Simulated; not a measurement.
# B₂ (singlet): inputs that go wrong

3 inputs are run for B₂ (singlet) as typed; the log has to tell whether the result can be used and what must change.

Computed with an electronic-structure code, Gaussian basis. Level: the settings change from run to run.

17 further runs of the same task are left out: 1 for a known fault of the program, 5 that didn't finish, 11 set aside as unsound or not needed.

### Step 1. The system

The geometry is a PBE0/def2-TZVP stationary point (not a proven minimum) of the parent state, kept for this charge and spin.

2 atoms, charge 0, spin multiplicity 1.

Atoms are counted from 1 here; the program's logs count them from 0.

Bond lengths: B1–B2 1.562 Å.

Coordinates:

```
B     0.0000    0.0000    0.0000
B     0.0000    0.0000    1.5618
```

### Step 2. Input 1

File in.yaml:

```yaml
crystal:
  periodic: [false, false, false]
  atoms:
    - {symbol: B, position_ang: [0.000000, 0.000000, 0.000000]}
    - {symbol: B, position_ang: [0.000000, 0.000000, 1.561787]}
basis:
  gaussian: {orbitals: def2-mTZVP}
correlation: {method: fic_mrcisd_q, electrons: all, active_space: {window: {electrons: 2, orbitals: 2}}}
scf: {lower_state_search: off}
magnetization: {spin_polarized: true, initial_magnetization: 0}
```

Run with:

```bash
$ dft run in.yaml --threads 1 --pin off --events-out ev --progress --plain --max-ram 2393MiB
```

The log of the run:

```text
Error: invalid value for `correlation.active_space`: it starts from restricted Hartree–Fock orbitals; set hamiltonian.xc: hf without magnetization.spin_polarized
```

It took 0.03 s on 1 thread of Intel Xeon at 2.50GHz, shared host.

**Diagnosis.** The run was refused. An active space is asked on unrestricted orbitals. Cure: drop spin_polarized: true.

### Step 3. Input 2

File in.yaml:

```yaml
crystal:
  periodic: [false, false, false]
  atoms:
    - {symbol: B, position_ang: [0.000000, 0.000000, 0.000000]}
    - {symbol: B, position_ang: [0.000000, 0.000000, 1.561787]}
basis:
  gaussian: {orbitals: cc-pVTZ}
magnetization: {spin_polarized: true, initial_magnetization: 0}
hamiltonian: {xc: {name: B3LYP}}
correlation: {method: ccsd, electrons: valence}
scf: {max_iter: 3}
```

Launched as before.

The log of the run:

```text
Error: invalid value for `basis.gaussian`: such a run doesn't read scf.max_iter; remove what it names
```

It took 0.03 s on 1 thread of Intel Xeon at 2.50GHz, shared host.

Diagnosis: The run was refused. The input holds a key that the program doesn't read here. To mend it, remove it or spell it as the reference does.

### Step 4. Input 3

File in.yaml:

```yaml
crystal:
  periodic: [false, false, false]
  atoms:
    - {symbol: B, position_ang: [0.000000, 0.000000, 0.000000]}
    - {symbol: B, position_ang: [0.000000, 0.000000, 1.561787]}
basis:
  gaussian: {orbitals: aug-cc-pVTZ}
magnetization: {spin_polarized: false}
correlation: {method: ccsdtq, electrons: all}
scf: {omitted_lower_state_checks: [cluster_reference]}
output: {forces: true}
```

Same command.

The log of the run:

```text
Functional definition: HF
  name "HF"
  cite "Fock, Z. Phys. 61, 126 (1930) doi:10.1007/BF01340294"
  parent pbe
  exchange = exact_x
  correlation = 0
these checks for a lower state are left out or cut short: cluster_reference
1026 factors; integrals over basis functions are off by at most 1.5e-7 eV
mean field evaluation 1: about -1334.1386 eV, gradient 6.4e0 eV
mean field evaluation 2: about -1334.1380 eV, gradient 6.4e0 eV
mean field evaluation 4: about -1334.4353 eV, gradient 3.4e-1 eV
mean field evaluation 8: about -1334.4362 eV, gradient 1.1e-4 eV
mean field evaluation 16: about -1334.5183 eV, gradient 1.0e0 eV
mean field evaluation 32: about -1334.4354 eV, gradient 2.9e-1 eV
mean field evaluation 64: about -1334.7526 eV, gradient 2.8e-6 eV
mean field evaluation 96: about -1334.7634 eV, gradient 3.0e-1 eV
mean field -1334.80586912 eV, -49.0532109264 hartree, gradient 9.7e-7 eV, S^2 0.000000; 10 other end points of the search recorded, 0 dependent functions left out; unrestricted orbitals would lower it
reference -1334.80586912 eV, -49.0532109264 hartree; 5, 5 occupied and 87, 87 virtual orbitals, 1026 factors
Error: the run needs more than the 2.33 GiB of memory given, because the steps of its equations don't fit beside its arrays
refused for memory
```

It took 30 s on 1 thread of Intel Xeon at 2.50GHz, shared host; peak memory 0.73 GiB.

**Diagnosis.** The run was refused for memory. The method is too large for the memory allowed. To mend it, freeze cores, shrink the basis or take a lower level.

### Step 5. How the runs ended

| input | level | ended | cause | time |
| --- | --- | --- | --- | --- |
| 1 | MRCISD+Q(2,2)/def2-mTZVP | refused | an active space is asked on unrestricted orbitals | 0.03 s |
| 2 | CCSD/cc-pVTZ | refused | the input holds a key that the program doesn't read here | 0.03 s |
| 3 | CCSDTQ on RHF/aug-cc-pVTZ | out of memory | the method is too large for the memory allowed | 30 s |

2 refused, 1 out of memory.
